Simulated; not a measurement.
Problem. Ca (fcc (Cu type), space group No. 225) is relaxed with r²SCAN+D4 (plane waves, PAW). What lattice parameters of the conventional cell result?

Solution. a = 5.546 Å.

Measured, for comparison: a (Å) 5.553 [static lattice; 0 K; as given in Gábor I. Csonka, John P. Perdew, Adrienn Ruzsinszky et al., Physical Review B (2009), arXiv:0903.4037] against 5.546. The calculation is for a static lattice.

Space group Fm-3m (fcc (Cu type)). The cell was relaxed with r²SCAN+D4 under the symmetry of its start. The pairwise dispersion correction was not fitted to metals.

Potentials: the later of the program's two PAW sets.
